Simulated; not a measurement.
Question: HgS (zinc blende, F-43m) is relaxed with plane-wave PAW PBEsol. What lattice parameters of the conventional cell result?

Answer: a = 5.876 Å.

Question: Is it a metal or does it have a gap at this level?

Answer: No gap at this level.

Measured, for comparison: a (Å) 5.841 [room temperature; 295 K; as given in arXiv:0908.2634] against 5.876. The calculation is for a static lattice.

The cell was relaxed with PBEsol under the symmetry of its start. Scalar-relativistic: spin–orbit coupling is off unless named, which matters more the heavier the elements.

Potentials: the later of the program's two PAW sets.
